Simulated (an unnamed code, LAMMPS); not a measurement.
## Dielectric constant ε0 (ions relaxed) of zinc-blende ZnS: levels of theory against measurement

Reference value: 8 (measured, 300 K, not corrected to a static lattice; as tabulated in Rakita et al. (2019), arXiv:1907.03971).

```csv
level (code),value,cell (Å³/atom)
"ionic model grunwald2012 (rigid ions, LAMMPS)",2.14,20.54
"ionic model hamad2002 (shell model, LAMMPS)",6.24,19.84
LDA (unnamed code),8.81,18.57
PBE (unnamed code),9.38,20.16
PBEsol (unnamed code),(withheld),19.21
r²SCAN (unnamed code),(withheld),19.56
```

### Question
Fill in the missing entries.

### Answer

- PBEsol (unnamed code), value: 9.00
- r²SCAN (unnamed code), value: 8.52

Differences against the reference: ionic model grunwald2012 -73 %, ionic model hamad2002 -22 %, LDA +10.1 %, PBE +17.3 %, PBEsol +12.5 %, r²SCAN +6.5 %.

Leaving aside ionic model grunwald2012, ionic model hamad2002, which can be fitted to such values or carry a doubt: Of these levels r²SCAN (+6.5 %) comes nearest. PBE (+17.3 %) misses by most. Within 20 %: LDA, PBE, PBEsol, r²SCAN. All 4 levels lie above the reference.

The reference has no zero-point or thermal correction, while the calculations are for a static lattice, so the differences are not the levels' errors alone.  Rigid ions have no electronic screening (ε∞ = 1). Each level is taken at its own relaxed cell. Cutoffs differ between the levels. The unnamed code's density-functional and Hartree–Fock values are scalar-relativistic unless marked +SOC, with PAW data made under PBE.

Empirical potentials (ionic model grunwald2012, ionic model hamad2002) are fitted to chosen data, which need not cover the solid at hand: agreement can be built in, and what lay outside the fit can be far off.

Differences are worked out from the printed values.
